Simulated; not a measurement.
# SO+ (quartet): the correlation ladder at distance O1–S2 = 3.589 Å, 6-31G, part 3 of 4

Gaussian basis; 6-31G, core rule «outside noble gas», up to 6 orbitals frozen. Earlier steps stand in the parts before.

### Step 8. CISDTQ

Input file in.yaml:

```yaml
crystal:
  periodic: [false, false, false]
  atoms:
    - {symbol: O, position_ang: [0.000000, 0.000000, 0.000000]}
    - {symbol: S, position_ang: [0.000000, 0.000000, 3.589000]}
basis:
  gaussian: {orbitals: 6-31G}
total_charge: 1
magnetization: {spin_polarized: false, initial_magnetization: 3}
correlation: {active_space: {ras: {orbitals: [4, 3, 9], electrons: 11, max_holes: 4, max_particles: 4}, fixed_orbitals: true}}
```

Launch:

```sh
dft run in.yaml --threads 1 --pin off --events-out ev --progress --plain --max-ram 2393MiB
```

The program printed, cut to the lines that bear on the results:

```text
Functional definition: HF
  name "HF"
  cite "Fock, Z. Phys. 61, 126 (1930) doi:10.1007/BF01340294"
  parent pbe
[...]
215 factors; integrals over basis functions are off by at most 4.3e-4 eV
[...]
mean field -12838.51238444 eV, -471.8066278719 hartree, gradient 7.8e-6 eV, S^2 3.750000; 28 other end points of the search recorded, 0 dependent functions left out
reference -12838.51238444 eV, -471.8066278719 hartree; 13, 10 occupied and 9, 12 virtual orbitals, 215 factors
state -12843.53877896 eV, -471.9913444636 hartree
Total energy: -12843.53877896 eV, -471.9913444636 hartree
```

Run time: 30 s. Hardware: 1 thread of Arm Neoverse V1, shared host.

From the report: 395,745 determinants.

### Step 9. CCSDTQ on UHF

Input file in.yaml:

```yaml
crystal:
  periodic: [false, false, false]
  atoms:
    - {symbol: O, position_ang: [0.000000, 0.000000, 0.000000]}
    - {symbol: S, position_ang: [0.000000, 0.000000, 3.589000]}
basis:
  gaussian: {orbitals: 6-31G}
total_charge: 1
magnetization: {spin_polarized: true, initial_magnetization: 3}
correlation: {method: ccsdtq, electrons: outside_noble_gas}
```

Launched as before.

The program printed, cut to the lines that bear on the results:

```text
Functional definition: HF
  name "HF"
  cite "Fock, Z. Phys. 61, 126 (1930) doi:10.1007/BF01340294"
  parent pbe
[...]
363 factors; integrals over basis functions are off by at most 2.9e-8 eV
[...]
mean field -12840.48764197 eV, -471.8792172472 hartree, gradient 2.8e-6 eV, S^2 4.750784; 44 other end points of the search recorded, 0 dependent functions left out
determinant -12840.48764197 eV, -471.8792172472 hartree, with singles and doubles -12843.02433406 eV, -471.9724389620 hartree
[...]
reference -12840.48764197 eV, -471.8792172472 hartree; 7, 4 occupied and 9, 12 virtual orbitals, 363 factors
second order -1.65718298 eV of doubles, -0.00000000 eV of singles
cycle   1  -1.90610608 eV  change   -2.5e-1 eV  update   4.1e-2
[...]
cycle 124  -3.08544002 eV  change   -6.3e-9 eV  update   3.8e-7
WARN: these amplitudes may be one of several solutions (largest doubles amplitude 0.96, level shift 0.00 eV)
Total energy: -12843.57308198 eV, -471.9926050764 hartree
```

It took 3.8 min on 1 thread of Arm Neoverse V1, shared host; peak memory 0.47 GiB.

From the report: ⟨S²⟩ of the determinant 4.751 (pure quartet: 3.75); correlation -3.0854 eV; T1 0.007; largest double amplitude 0.96. The determinant of CCSDTQ (⟨S²⟩ 4.75) is far from a pure spin state, so its energy mixes those of several spin states; high orders of coupled cluster remove much of that, low ones don't. The report flags that the cluster equations may have other roots.

### Step 10. CASSCF and MRCISD+Q, 5 electrons in 5 orbitals

Input file in.yaml:

```yaml
crystal:
  periodic: [false, false, false]
  atoms:
    - {symbol: O, position_ang: [0.000000, 0.000000, 0.000000]}
    - {symbol: S, position_ang: [0.000000, 0.000000, 3.589000]}
basis:
  gaussian: {orbitals: 6-31G}
total_charge: 1
magnetization: {spin_polarized: false, initial_magnetization: 3}
correlation: {method: fic_mrcisd_q, electrons: outside_noble_gas, active_space: {window: {electrons: 5, orbitals: 5}}}
```

Launched as before.

The program printed:

```text
Functional definition: HF
  name "HF"
  cite "Fock, Z. Phys. 61, 126 (1930) doi:10.1007/BF01340294"
  parent pbe
  exchange = exact_x
  correlation = 0
215 factors; integrals over basis functions are off by at most 4.3e-4 eV
mean field evaluation 1: about -12818.4400 eV, gradient 5.1e1 eV
mean field evaluation 2: about -12818.4492 eV, gradient 5.1e1 eV
mean field evaluation 4: about -12837.8556 eV, gradient 4.9e0 eV
mean field evaluation 8: about -12838.2542 eV, gradient 7.9e-1 eV
mean field evaluation 16: about -12838.2631 eV, gradient 1.7e-6 eV
mean field evaluation 32: about -12836.7208 eV, gradient 8.0e-1 eV
mean field evaluation 64: about -12838.5190 eV, gradient 4.0e-1 eV
mean field evaluation 96: about -12838.3305 eV, gradient 1.0e-1 eV
mean field evaluation 128: about -12838.4642 eV, gradient 1.5e-1 eV
mean field evaluation 160: about -12838.4591 eV, gradient 3.6e-2 eV
mean field evaluation 192: about -12838.4720 eV, gradient 2.3e0 eV
mean field evaluation 224: about -12838.5131 eV, gradient 3.3e-2 eV
mean field evaluation 256: about -12838.5123 eV, gradient 1.0e-1 eV
mean field evaluation 288: about -12838.5124 eV, gradient 2.2e-2 eV
mean field evaluation 320: about -12838.3263 eV, gradient 2.4e-1 eV
mean field evaluation 352: about -12838.3306 eV, gradient 2.6e-6 eV
mean field evaluation 384: about -12838.4012 eV, gradient 1.5e-6 eV
mean field evaluation 416: about -12838.3186 eV, gradient 9.2e-1 eV
mean field evaluation 448: about -12838.4592 eV, gradient 5.5e-7 eV
mean field evaluation 480: about -12838.4591 eV, gradient 5.2e-2 eV
mean field -12838.51238444 eV, -471.8066278719 hartree, gradient 7.8e-6 eV, S^2 3.750000; 28 other end points of the search recorded, 0 dependent functions left out
reference -12838.51238444 eV, -471.8066278719 hartree; 13, 10 occupied and 9, 12 virtual orbitals, 215 factors
state -12841.60148516 eV, -471.9201502293 hartree
contracted CI cycle   1: correlation 0.00000000 eV, 0.0000000000 hartree, residual 1.25e1 eV
contracted CI cycle   2: correlation -1.86969988 eV, -0.0687102032 hartree, residual 1.55e0 eV
contracted CI cycle   3: correlation -1.91084691 eV, -0.0702223288 hartree, residual 2.98e-1 eV
contracted CI cycle   4: correlation -1.91278727 eV, -0.0702936358 hartree, residual 8.07e-2 eV
contracted CI cycle   5: correlation -1.91308081 eV, -0.0703044229 hartree, residual 5.68e-2 eV
contracted CI cycle   6: correlation -1.91317257 eV, -0.0703077950 hartree, residual 2.07e-2 eV
contracted CI cycle   7: correlation -1.91318139 eV, -0.0703081194 hartree, residual 7.33e-3 eV
contracted CI cycle   8: correlation -1.91318250 eV, -0.0703081599 hartree, residual 2.54e-3 eV
contracted CI cycle   9: correlation -1.91318262 eV, -0.0703081646 hartree, residual 1.09e-3 eV
state -12841.60148516 eV, -471.9201502293 hartree; corrected -12843.56675264 eV, -471.9923724774 hartree
state -12838.91172142 eV, -471.8213032351 hartree
contracted CI cycle   1: correlation 0.00000000 eV, 0.0000000000 hartree, residual 1.26e1 eV
contracted CI cycle   2: correlation -1.90297936 eV, -0.0699332015 hartree, residual 1.58e0 eV
contracted CI cycle   3: correlation -1.95923225 eV, -0.0720004570 hartree, residual 6.33e-1 eV
contracted CI cycle   4: correlation -1.98179960 eV, -0.0728297921 hartree, residual 6.96e-1 eV
contracted CI cycle   5: correlation -2.00348749 eV, -0.0736268072 hartree, residual 5.45e-1 eV
contracted CI cycle   6: correlation -2.01251894 eV, -0.0739587069 hartree, residual 2.48e-1 eV
contracted CI cycle   7: correlation -2.01765250 eV, -0.0741473617 hartree, residual 3.27e-1 eV
contracted CI cycle   8: correlation -2.02113335 eV, -0.0742752806 hartree, residual 2.06e-1 eV
contracted CI cycle   9: correlation -2.02218636 eV, -0.0743139780 hartree, residual 9.28e-2 eV
contracted CI cycle  10: correlation -2.02239581 eV, -0.0743216752 hartree, residual 3.91e-2 eV
contracted CI cycle  11: correlation -2.02242982 eV, -0.0743229251 hartree, residual 1.70e-2 eV
contracted CI cycle  12: correlation -2.02243667 eV, -0.0743231767 hartree, residual 8.51e-3 eV
contracted CI cycle  13: correlation -2.02244111 eV, -0.0743233400 hartree, residual 1.21e-2 eV
contracted CI cycle  14: correlation -2.02245295 eV, -0.0743237750 hartree, residual 2.01e-2 eV
contracted CI cycle  15: correlation -2.02247143 eV, -0.0743244541 hartree, residual 1.72e-2 eV
contracted CI cycle  16: correlation -2.02248072 eV, -0.0743247956 hartree, residual 1.06e-2 eV
contracted CI cycle  17: correlation -2.02248544 eV, -0.0743249689 hartree, residual 7.85e-3 eV
contracted CI cycle  18: correlation -2.02248781 eV, -0.0743250560 hartree, residual 6.61e-3 eV
contracted CI cycle  19: correlation -2.02248986 eV, -0.0743251315 hartree, residual 6.02e-3 eV
contracted CI cycle  20: correlation -2.02249115 eV, -0.0743251788 hartree, residual 3.58e-3 eV
contracted CI cycle  21: correlation -2.02249143 eV, -0.0743251892 hartree, residual 1.54e-3 eV
contracted CI cycle  22: correlation -2.02249150 eV, -0.0743251916 hartree, residual 9.96e-4 eV
state -12838.91172142 eV, -471.8213032351 hartree; corrected -12841.06723918 eV, -471.9005170520 hartree
state -12841.60148516 eV, -471.9201502293 hartree; corrected -12843.56675264 eV, -471.9923724774 hartree
state -12838.86399781 eV, -471.8195494250 hartree
contracted CI cycle   1: correlation 0.00000000 eV, 0.0000000000 hartree, residual 1.19e1 eV
contracted CI cycle   2: correlation -1.91764614 eV, -0.0704721957 hartree, residual 2.40e0 eV
contracted CI cycle   3: correlation -2.02421026 eV, -0.0743883549 hartree, residual 7.88e-1 eV
contracted CI cycle   4: correlation -2.04370325 eV, -0.0751047091 hartree, residual 6.32e-1 eV
contracted CI cycle   5: correlation -2.06111072 eV, -0.0757444219 hartree, residual 7.11e-1 eV
contracted CI cycle   6: correlation -2.07838699 eV, -0.0763793132 hartree, residual 4.77e-1 eV
contracted CI cycle   7: correlation -2.08392770 eV, -0.0765829304 hartree, residual 2.72e-1 eV
contracted CI cycle   8: correlation -2.08641681 eV, -0.0766744034 hartree, residual 2.26e-1 eV
contracted CI cycle   9: correlation -2.08807150 eV, -0.0767352124 hartree, residual 1.51e-1 eV
contracted CI cycle  10: correlation -2.08849619 eV, -0.0767508194 hartree, residual 5.25e-2 eV
contracted CI cycle  11: correlation -2.08854335 eV, -0.0767525526 hartree, residual 1.86e-2 eV
contracted CI cycle  12: correlation -2.08855276 eV, -0.0767528983 hartree, residual 1.07e-2 eV
contracted CI cycle  13: correlation -2.08855819 eV, -0.0767530976 hartree, residual 1.11e-2 eV
contracted CI cycle  14: correlation -2.08856566 eV, -0.0767533724 hartree, residual 1.49e-2 eV
contracted CI cycle  15: correlation -2.08858188 eV, -0.0767539683 hartree, residual 2.19e-2 eV
contracted CI cycle  16: correlation -2.08859412 eV, -0.0767544182 hartree, residual 1.19e-2 eV
contracted CI cycle  17: correlation -2.08859687 eV, -0.0767545191 hartree, residual 5.31e-3 eV
contracted CI cycle  18: correlation -2.08859765 eV, -0.0767545479 hartree, residual 3.93e-3 eV
contracted CI cycle  19: correlation -2.08859833 eV, -0.0767545731 hartree, residual 4.29e-3 eV
contracted CI cycle  20: correlation -2.08859896 eV, -0.0767545961 hartree, residual 3.29e-3 eV
contracted CI cycle  21: correlation -2.08859921 eV, -0.0767546053 hartree, residual 1.84e-3 eV
contracted CI cycle  22: correlation -2.08859930 eV, -0.0767546086 hartree, residual 1.28e-3 eV
contracted CI cycle  23: correlation -2.08859936 eV, -0.0767546107 hartree, residual 1.03e-3 eV
contracted CI cycle  24: correlation -2.08859939 eV, -0.0767546119 hartree, residual 7.14e-4 eV
state -12838.86399781 eV, -471.8195494250 hartree; corrected -12841.13456249 eV, -471.9029911380 hartree
state -12841.60148516 eV, -471.9201502293 hartree; corrected -12843.56675264 eV, -471.9923724774 hartree
state -12838.85276323 eV, -471.8191365617 hartree
contracted CI cycle   1: correlation 0.00000000 eV, 0.0000000000 hartree, residual 1.09e1 eV
contracted CI cycle   2: correlation -1.74359198 eV, -0.0640758234 hartree, residual 2.41e0 eV
contracted CI cycle   3: correlation -2.08169519 eV, -0.0765008872 hartree, residual 2.72e0 eV
contracted CI cycle   4: correlation -2.84492118 eV, -0.1045489250 hartree, residual 3.20e0 eV
contracted CI cycle   5: correlation -0.83650036 eV, -0.0307408211 hartree, residual 2.95e0 eV
contracted CI cycle   6: correlation -0.99854269 eV, -0.0366957669 hartree, residual 5.18e-1 eV
contracted CI cycle   7: correlation -1.00427666 eV, -0.0369064864 hartree, residual 1.75e-1 eV
contracted CI cycle   8: correlation -1.00522491 eV, -0.0369413340 hartree, residual 1.45e-1 eV
contracted CI cycle   9: correlation -1.00324821 eV, -0.0368686916 hartree, residual 6.28e-1 eV
contracted CI cycle  10: correlation -1.00509479 eV, -0.0369365522 hartree, residual 7.30e-2 eV
contracted CI cycle  11: correlation -1.00528293 eV, -0.0369434664 hartree, residual 4.74e-2 eV
contracted CI cycle  12: correlation -1.00538344 eV, -0.0369471599 hartree, residual 3.11e-2 eV
contracted CI cycle  13: correlation -1.00541177 eV, -0.0369482011 hartree, residual 2.35e-2 eV
contracted CI cycle  14: correlation -1.00574982 eV, -0.0369606240 hartree, residual 6.84e-1 eV
contracted CI cycle  15: correlation -1.00541011 eV, -0.0369481399 hartree, residual 1.49e-2 eV
contracted CI cycle  16: correlation -1.00541480 eV, -0.0369483123 hartree, residual 6.09e-3 eV
contracted CI cycle  17: correlation -1.00541576 eV, -0.0369483476 hartree, residual 3.18e-3 eV
contracted CI cycle  18: correlation -1.00541615 eV, -0.0369483620 hartree, residual 4.27e-3 eV
contracted CI cycle  19: correlation -1.00541570 eV, -0.0369483456 hartree, residual 4.65e-3 eV
contracted CI cycle  20: correlation -1.00541603 eV, -0.0369483576 hartree, residual 1.68e-3 eV
contracted CI cycle  21: correlation -1.00541614 eV, -0.0369483617 hartree, residual 1.30e-3 eV
contracted CI cycle  22: correlation -1.00541620 eV, -0.0369483637 hartree, residual 9.22e-4 eV
contracted CI cycle  23: correlation -1.00541624 eV, -0.0369483652 hartree, residual 1.65e-3 eV
contracted CI cycle  24: correlation -1.00541619 eV, -0.0369483637 hartree, residual 1.11e-3 eV
contracted CI cycle  25: correlation -1.00541621 eV, -0.0369483644 hartree, residual 4.42e-4 eV
contracted CI cycle  26: correlation -1.00541622 eV, -0.0369483646 hartree, residual 2.09e-4 eV
contracted CI cycle  27: correlation -1.00541622 eV, -0.0369483646 hartree, residual 1.06e-4 eV
contracted CI cycle  28: correlation -1.00541622 eV, -0.0369483647 hartree, residual 1.29e-3 eV
contracted CI cycle  29: correlation -1.00541622 eV, -0.0369483646 hartree, residual 4.29e-5 eV
contracted CI cycle  30: correlation -1.00541622 eV, -0.0369483646 hartree, residual 1.59e-5 eV
contracted CI cycle  31: correlation -1.00541622 eV, -0.0369483646 hartree, residual 7.89e-6 eV
state -12838.85276323 eV, -471.8191365617 hartree; corrected -12840.47674655 eV, -471.8788168481 hartree
state -12841.60148516 eV, -471.9201502293 hartree; corrected -12843.56675264 eV, -471.9923724774 hartree
1 active orbitals were swapped for others, from the solution at -12838.91168904 eV, -471.8213020452 hartree to that at -12841.60148515 eV, -471.9201502292 hartree; typed "places" are swapped only where nearly empty or full, and so, without "given_window_search", are "orbital_numbers", "shells" and a window whose orbitals a file names under [Active]
Total energy: -12843.56675264 eV, -471.9923724774 hartree
```

Run time: 4.8 s. Hardware: 1 thread of Arm Neoverse V1, shared host.

From the report: 9 determinants; active occupations 1.01, 1.01, 1.00, 0.99, 0.99.

[end of part 3 of 4]
